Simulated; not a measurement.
HfN (rock salt, Fm-3m), r²SCAN in a plane-wave PAW code, all energies at zero smearing, with the estimated change up to a 700 eV cutoff added, with one set of potentials and settings (totals compare only within such a set). Cell of 2 atoms (1 Hf, 1 N): -16122.362 eV.

```tsv
element	reference phase	E (eV/atom)
Hf	P6_3/mmc, 2 atoms in the cell	-15733.7929
N	Pa-3, 8 atoms in the cell	-384.8341
```

Formation energy per atom, worked out: (-16122.362 − 1×(-15733.7929) − 1×(-384.8341))/2 = -1.868 eV/atom (-180 kJ per mol of atoms), at 0 K, without zero-point energy or fitted corrections.

Measured, for comparison: ΔH_f (eV/atom) -1.94 [room temperature; 298 K; as given in Rico Friedrich, Stefano Curtarolo, The Journal of Chemical Physics (2024), arXiv:2310.18187] against -1.87. The calculation is for a static lattice.

The r²SCAN relaxation kept the symmetry of its start; of distortions, only those at the zone centre were tested. The run is not spin-polarised. The references are the lowest solids computed at this level, not always the standard phases (solids in place of the gases). Scalar-relativistic: spin–orbit coupling is off unless named, which matters more the heavier the elements.

Potentials: the earlier of the program's two PAW sets. The files were generated under PBE; for other functionals the program regenerates the frozen cores, and for LDA and PBEsol the local potential too.
